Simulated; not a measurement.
**Al₂H₂ (singlet): correlated methods under varied settings at scale of all distances = 1.317**

Aim: run Al₂H₂ (singlet) at one geometry under a spread of methods and options, and see what each costs and gives.

Computed with an electronic-structure code, Gaussian basis. Level: the settings change from run to run.

20 further runs of the same task are left out: 1 for a mislabelled method, 1 for a known fault of the program, 13 that didn't finish, 5 set aside as unsound or not needed.

## 1. The geometry

The geometry derives from a PBE0/def2-TZVP stationary point (not a proven minimum). All distances are scaled together.

4 atoms, charge 0, spin multiplicity 1.

Atoms are counted from 1 here; the program's logs count them from 0.

No contacts short enough for the rule that draws bonds.

## 2. CASCI(4,8)/6-31G

in.yaml reads:

```yaml
crystal:
  periodic: [false, false, false]
  atoms:
    - {symbol: Al, position_ang: [0.000000, 0.121810, 1.665643]}
    - {symbol: Al, position_ang: [0.000000, -0.025416, -1.800208]}
    - {symbol: H, position_ang: [0.000000, -0.906362, 3.530047]}
    - {symbol: H, position_ang: [0.000000, -1.674017, 0.072120]}
basis:
  gaussian: {orbitals: 6-31G}
correlation: {active_space: {window: {electrons: 4, orbitals: 8}, fixed_orbitals: true, states: [{multiplicity: 1, weights: [1, 1]}, {multiplicity: 3, weights: [1]}], root: 1}}
output: {forces: true}
```

Command:

```bash
$ dft run in.yaml --threads 1 --pin off --events-out ev --progress --plain --max-ram 2393MiB
```

The log of the run:

```text
Functional definition: HF
  name "HF"
  cite "Fock, Z. Phys. 61, 126 (1930) doi:10.1007/BF01340294"
  parent pbe
  exchange = exact_x
  correlation = 0
612 factors; integrals over basis functions are off by at most 9.8e-8 eV
mean field evaluation 1: about -13191.1501 eV, gradient 1.0e1 eV
mean field evaluation 2: about -13191.1511 eV, gradient 1.0e1 eV
mean field evaluation 4: about -13192.1921 eV, gradient 7.4e-1 eV
mean field evaluation 8: about -13192.1998 eV, gradient 5.4e-4 eV
mean field evaluation 16: about -13177.0102 eV, gradient 3.4e-1 eV
mean field evaluation 32: about -13186.7998 eV, gradient 9.3e-2 eV
mean field evaluation 64: about -13192.2419 eV, gradient 2.5e-2 eV
mean field -13192.19978026 eV, -484.8043999303 hartree, gradient 5.2e-6 eV, S^2 0.000000; 7 other end points of the search recorded, 0 dependent functions left out
reference -13192.19978026 eV, -484.8043999303 hartree; 14, 14 occupied and 16, 16 virtual orbitals, 612 factors
state -13192.77695739 eV, -484.8256107988 hartree
state -13190.74197949 eV, -484.7508267402 hartree
state -13191.17605270 eV, -484.7667786363 hartree
the calculation of the forces begins
Total energy: -13190.74197949 eV, -484.7508267402 hartree
Atom 0 at     0.000000     0.121810     1.665643 Å, force    -0.000000    -2.387011     0.776459 eV/Å
Atom 1 at     0.000000    -0.025416    -1.800208 Å, force     0.000000     0.038924     0.100276 eV/Å
Atom 2 at     0.000000    -0.906362     3.530047 Å, force     0.000000     1.210499    -1.629015 eV/Å
Atom 3 at     0.000000    -1.674017     0.072120 Å, force     0.000000     1.137588     0.752280 eV/Å
Dipole moment:    -0.000000     0.343348     0.076246 e Å
```

Wall time 0.9 s (1 thread of Arm Neoverse V1, shared host).

From the report: 400 determinants; active occupations (of the averaged states) 1.93, 1.31, 0.63, 0.04, 0.04, 0.03, 0.02, 0.00.

## 3. NEVPT4(SD)(2,2)/6-31G

in.yaml: that of step 2 with these lines changed.

```diff
@@ -9,3 +9,2 @@
   gaussian: {orbitals: 6-31G}
-correlation: {active_space: {window: {electrons: 4, orbitals: 8}, fixed_orbitals: true, states: [{multiplicity: 1, weights: [1, 1]}, {multiplicity: 3, weights: [1]}], root: 1}}
-output: {forces: true}
+correlation: {method: fic_nevpt4_sd, electrons: valence, active_space: {window: {electrons: 2, orbitals: 2}}}
```

Same command.

The log of the run, shortened:

```text
Functional definition: HF
  name "HF"
  cite "Fock, Z. Phys. 61, 126 (1930) doi:10.1007/BF01340294"
  parent pbe
[...]
340 factors; integrals over basis functions are off by at most 1.6e-4 eV
[...]
mean field -13192.19974899 eV, -484.8043987811 hartree, gradient 4.7e-6 eV, S^2 0.000000; 7 other end points of the search recorded, 0 dependent functions left out
reference -13192.19974899 eV, -484.8043987811 hartree; 14, 14 occupied and 16, 16 virtual orbitals, 340 factors
state -13192.82447641 eV, -484.8273570906 hartree
state -13192.82447641 eV, -484.8273570906 hartree; corrected -13195.13842052 eV, -484.9123929681 hartree
state -13192.49380242 eV, -484.8152050454 hartree
state -13192.49380242 eV, -484.8152050454 hartree; corrected -13195.06297799 eV, -484.9096205062 hartree
state -13192.82447641 eV, -484.8273570906 hartree; corrected -13195.13842052 eV, -484.9123929681 hartree
Total energy: -13195.13842052 eV, -484.9123929681 hartree
```

Wall time 1.1 s (1 thread of Arm Neoverse V1, shared host).

From the report: 4 determinants; active occupations 1.93, 0.07.

## 4. MP2 on UHF/def2-mTZVP

in.yaml: that of step 3 with these lines changed.

```diff
@@ -8,3 +8,6 @@
 basis:
-  gaussian: {orbitals: 6-31G}
-correlation: {method: fic_nevpt4_sd, electrons: valence, active_space: {window: {electrons: 2, orbitals: 2}}}
+  gaussian: {orbitals: def2-mTZVP}
+magnetization: {spin_polarized: true, initial_magnetization: 0}
+hamiltonian: {pseudopotentials: {relativity: scalar}}
+correlation: {method: mp2, electrons: outside_noble_gas}
+scf: {lower_state_search: light}
```

The command is unchanged.

The log of the run, shortened:

```text
Functional definition: HF
  name "HF"
  cite "Fock, Z. Phys. 61, 126 (1930) doi:10.1007/BF01340294"
  parent pbe
[...]
456 factors; integrals over basis functions are off by at most 5.3e-4 eV
[...]
mean field -13214.83782784 eV, -485.6363328342 hartree, gradient 2.9e-6 eV, S^2 0.000000; 6 other end points of the search recorded, 0 dependent functions left out
10 core orbitals not correlated: weight in the atoms' cores, before any rotation towards them, 1.000 or more for the frozen orbitals, at most 0.000 for the correlated occupied ones
reference -13214.83782784 eV, -485.6363328342 hartree; 4, 4 occupied and 36, 36 virtual orbitals, 456 factors
second order -2.41881938 eV of doubles, -0.00000000 eV of singles
Total energy: -13217.25664722 eV, -485.7252228069 hartree
Relativity: scalar
```

It took 0.69 s on 1 thread of Arm Neoverse V1, shared host.

From the report: ⟨S²⟩ of the determinant 0.000 (pure singlet: 0.00).

## 5. CISDT/6-31G

in.yaml reads:

```yaml
crystal:
  periodic: [false, false, false]
  atoms:
    - {symbol: Al, position_ang: [0.000000, 0.121810, 1.665643]}
    - {symbol: Al, position_ang: [0.000000, -0.025416, -1.800208]}
    - {symbol: H, position_ang: [0.000000, -0.906362, 3.530047]}
    - {symbol: H, position_ang: [0.000000, -1.674017, 0.072120]}
basis:
  gaussian: {orbitals: 6-31G}
correlation: {active_space: {ras: {orbitals: [4, 0, 16], electrons: 8, max_holes: 3, max_particles: 3}, fixed_orbitals: true}}
```

Same command.

The log of the run:

```text
Functional definition: HF
  name "HF"
  cite "Fock, Z. Phys. 61, 126 (1930) doi:10.1007/BF01340294"
  parent pbe
  exchange = exact_x
  correlation = 0
340 factors; integrals over basis functions are off by at most 1.6e-4 eV
mean field evaluation 1: about -13191.1501 eV, gradient 1.0e1 eV
mean field evaluation 2: about -13191.1510 eV, gradient 1.0e1 eV
mean field evaluation 4: about -13192.1920 eV, gradient 7.4e-1 eV
mean field evaluation 8: about -13192.1997 eV, gradient 4.7e-4 eV
mean field evaluation 16: about -13177.0101 eV, gradient 3.3e-1 eV
mean field evaluation 32: about -13186.7997 eV, gradient 9.3e-2 eV
mean field evaluation 64: about -13192.2405 eV, gradient 2.5e-2 eV
mean field -13192.19974899 eV, -484.8043987811 hartree, gradient 4.7e-6 eV, S^2 0.000000; 7 other end points of the search recorded, 0 dependent functions left out
reference -13192.19974899 eV, -484.8043987811 hartree; 14, 14 occupied and 16, 16 virtual orbitals, 340 factors
state -13195.04283290 eV, -484.9088801877 hartree
Total energy: -13195.04283290 eV, -484.9088801877 hartree
```

Wall time 0.96 s (1 thread of Arm Neoverse V1, shared host).

From the report: 56,545 determinants.

## 6. CCSDT(Q) on RHF/def2-mTZVP

in.yaml: that of step 5 with these lines changed.

```diff
@@ -8,3 +8,5 @@
 basis:
-  gaussian: {orbitals: 6-31G}
-correlation: {active_space: {ras: {orbitals: [4, 0, 16], electrons: 8, max_holes: 3, max_particles: 3}, fixed_orbitals: true}}
+  gaussian: {orbitals: def2-mTZVP}
+magnetization: {spin_polarized: false}
+correlation: {method: ccsdt_q, electrons: outside_noble_gas}
+scf: {omitted_lower_state_checks: [cluster_reference]}
```

The command is unchanged.

The log of the run, shortened:

```text
Functional definition: HF
  name "HF"
  cite "Fock, Z. Phys. 61, 126 (1930) doi:10.1007/BF01340294"
  parent pbe
[...]
795 factors; integrals over basis functions are off by at most 2.0e-7 eV
[...]
mean field -13193.30525670 eV, -484.8450254402 hartree, gradient 2.8e-6 eV, S^2 0.000000; 7 other end points of the search recorded, 0 dependent functions left out
10 core orbitals not correlated: weight in the atoms' cores, before any rotation towards them, 1.000 or more for the frozen orbitals, at most 0.000 for the correlated occupied ones
reference -13193.30525670 eV, -484.8450254402 hartree; 4, 4 occupied and 36, 36 virtual orbitals, 795 factors
second order -2.41721843 eV of doubles, -0.00000000 eV of singles
cycle   1  -3.03940736 eV  change   -6.2e-1 eV  update   1.1e-1
[...]
cycle  20  -3.67734331 eV  change    1.9e-7 eV  update   6.9e-7
perturbative correction -0.01158233 eV, -0.0004256428 hartree
Total energy: -13196.99418234 eV, -484.9805909571 hartree
Checks for a lower state left out: cluster_reference
```

It took 5.5 s on 1 thread of Arm Neoverse V1, shared host.

From the report: correlation -3.6889 eV; T1 0.037; largest double amplitude 0.10.

## 7. All runs side by side

```
                                          level         correlated  functions  energy (eV)    time
CASCI(4,8)/6-31G (excited root 1 of an average)                            30  -13190.7420   0.9 s
                          NEVPT4(SD)(2,2)/6-31G            valence         30  -13195.1384   1.1 s
         MP2 on UHF/def2-mTZVP (relativity set)  outside noble gas         50  -13217.2566  0.69 s
                                    CISDT/6-31G            valence         30  -13195.0428  0.96 s
                     CCSDT(Q) on RHF/def2-mTZVP  outside noble gas         50  -13196.9942   5.5 s
```

## 8. Summary of results

| quantity | value |
| --- | --- |
| runs | 5 |
| quickest | MP2 on UHF/def2-mTZVP (relativity set), 0.69 s |
| slowest | CCSDT(Q) on RHF/def2-mTZVP, 5.5 s |

In words: Total energies in different bases, with other cores or another treatment of relativity can't be set against each other. CCSDT(Q) on RHF/def2-mTZVP took 8 times as long as MP2 on UHF/def2-mTZVP (relativity set); the jobs differ in more than the method.
